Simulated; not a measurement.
# BNH (quartet): inputs that go wrong at scale of all distances = 1.285

3 inputs are run for BNH (quartet) as typed; the log has to tell whether the result can be used and what must change.

Computed with an electronic-structure code, Gaussian basis. Level: the settings change from run to run.

22 further runs of the same task are left out: 16 that didn't finish, 6 set aside as unsound or not needed.

### 1 What is computed

The geometry derives from a PBE0/def2-TZVP stationary point (not a proven minimum). All distances are scaled together.

3 atoms, charge 0, spin multiplicity 4.

Atoms are counted from 1 here; the program's logs count them from 0.

No contacts short enough for the rule that draws bonds.

As a file:

```xyz
3

B     0.0000    0.1025    1.1100
N     0.0000   -0.1511   -0.7555
H     0.0000    1.0011   -1.4066
```

### 2 Input 1

in.yaml

```yaml
crystal:
  periodic: [false, false, false]
  atoms:
    - {symbol: B, position_ang: [0.000000, 0.102481, 1.109951]}
    - {symbol: N, position_ang: [0.000000, -0.151138, -0.755486]}
    - {symbol: H, position_ang: [0.000000, 1.001073, -1.406649]}
basis:
  gaussian: {orbitals: def2-SVP}
magnetization: {spin_polarized: false, initial_magnetization: 3}
correlation: {method: sc_nevpt2, electrons: outside_noble_gas, active_space: {window: {electrons: 5, orbitals: 4}}}
scf: {lower_state_search: full}
output: {forces: true}
```

Run with:

```sh
$ dft run in.yaml --threads 1 --pin off --events-out ev --progress --plain --max-ram 2393MiB
```

Log:

```text
Functional definition: HF
  name "HF"
  cite "Fock, Z. Phys. 61, 126 (1930) doi:10.1007/BF01340294"
  parent pbe
  exchange = exact_x
  correlation = 0
339 factors; integrals over basis functions are off by at most 1.0e-3 eV
mean field evaluation 1: about -2158.2759 eV, gradient 8.9e0 eV
mean field evaluation 2: about -2158.2771 eV, gradient 8.9e0 eV
mean field evaluation 4: about -2159.3645 eV, gradient 1.2e0 eV
mean field evaluation 8: about -2159.4158 eV, gradient 7.0e-1 eV
mean field evaluation 16: about -2159.6309 eV, gradient 2.2e-4 eV
mean field evaluation 32: about -2159.5812 eV, gradient 3.5e-6 eV
mean field evaluation 64: about -2158.6906 eV, gradient 5.8e0 eV
mean field evaluation 96: about -2127.0013 eV, gradient 9.8e1 eV
mean field evaluation 128: about -2158.5399 eV, gradient 6.7e0 eV
mean field evaluation 160: about -2157.0871 eV, gradient 6.7e0 eV
mean field -2159.63085036 eV, -79.3649699005 hartree, gradient 2.2e-6 eV, S^2 3.750000; 14 other end points of the search recorded, 0 dependent functions left out
reference -2159.63085036 eV, -79.3649699005 hartree; 8, 5 occupied and 25, 28 virtual orbitals, 339 factors
state -2159.63085036 eV, -79.3649699005 hartree
state -2159.63085036 eV, -79.3649699005 hartree; corrected -2164.55097799 eV, -79.5457812556 hartree
WARN: 1 active orbitals are nearly empty or full. The corrections depend on them more than the energy does, and are more stable in an active space without them
the calculation of the forces begins
Error: an active orbital is full or empty, and SC-NEVPT2 has no forces then: leave it out of the active space
```

It took 1.1 s on 1 thread of Arm Neoverse V1, shared host.

What is wrong: The run stopped with an error. It says: «an active orbital is full or empty, and SC-NEVPT2 has no forces then: leave it out of the active space». Cure: drop the forces, or choose an active space whose orbitals are all partly filled.

### 3 Input 2

in.yaml

```yaml
crystal:
  periodic: [false, false, false]
  atoms:
    - {symbol: B, position_ang: [0.000000, 0.102481, 1.109951]}
    - {symbol: N, position_ang: [0.000000, -0.151138, -0.755486]}
    - {symbol: H, position_ang: [0.000000, 1.001073, -1.406649]}
basis:
  gaussian: {orbitals: STO-3G}
magnetization: {spin_polarized: false, initial_magnetization: 3}
correlation: {method: fic_mrcisd_q, electrons: all, active_space: {window: {electrons: 2, orbitals: 1}}}
```

Launched as before.

Log:

```text
Functional definition: HF
  name "HF"
  cite "Fock, Z. Phys. 61, 126 (1930) doi:10.1007/BF01340294"
  parent pbe
  exchange = exact_x
  correlation = 0
141 factors; integrals over basis functions are off by at most 6.4e-5 eV
mean field evaluation 1: about -2131.7526 eV, gradient 5.2e0 eV
mean field evaluation 2: about -2131.8029 eV, gradient 5.2e0 eV
mean field evaluation 4: about -2132.5995 eV, gradient 5.4e-1 eV
mean field evaluation 8: about -2132.6166 eV, gradient 3.9e-1 eV
mean field evaluation 16: about -2132.8320 eV, gradient 2.7e-5 eV
mean field evaluation 32: about -2132.7578 eV, gradient 1.5e-2 eV
mean field evaluation 64: about -2129.2271 eV, gradient 9.3e0 eV
mean field -2132.83198465 eV, -78.3801297504 hartree, gradient 1.9e-6 eV, S^2 3.750000; 9 other end points of the search recorded, 0 dependent functions left out
reference -2132.83198465 eV, -78.3801297504 hartree; 8, 5 occupied and 3, 6 virtual orbitals, 141 factors
Error: 2 electrons in 1 orbitals form no window around the highest filled level of the reference
```

It took 0.24 s on 1 thread of Arm Neoverse V1, shared host.

Diagnosis: The run stopped with an error. The active window can't be built from these electrons and orbitals. Fix: choose counts that fit the spin, the electrons and the basis.

### 4 Input 3

in.yaml

```yaml
crystal:
  periodic: [false, false, false]
  atoms:
    - {symbol: B, position_ang: [0.000000, 0.102481, 1.109951]}
    - {symbol: N, position_ang: [0.000000, -0.151138, -0.755486]}
    - {symbol: H, position_ang: [0.000000, 1.001073, -1.406649]}
basis:
  gaussian: {orbitals: 6-31G}
correlation: {active_space: {window: {electrons: 5, orbitals: 5}}}
magnetization: {spin_polarized: true, initial_magnetization: 3}
```

Launched as before.

Log:

```text
Error: invalid value for `correlation.active_space`: it starts from restricted Hartree–Fock orbitals; set hamiltonian.xc: hf without magnetization.spin_polarized
```

It took 0.03 s on 1 thread of Arm Neoverse V1, shared host.

Diagnosis: The run was refused. An active space is asked on unrestricted orbitals. Fix: drop spin_polarized: true.

### 5 Summary

```csv
input,level,ended,cause,time
1,"NEVPT2(5,4)/def2-SVP",stopped by an error,"an active orbital is full or empty, and SC-NEVPT2 has no forces then: leave it out of the active space",1.1 s
2,"MRCISD+Q(2,1)/STO-3G",stopped by an error,the active window can't be built from these electrons and orbitals,0.24 s
3,"CASSCF(5,5)/6-31G",refused,an active space is asked on unrestricted orbitals,0.03 s
```

2 stopped by an error, 1 refused.
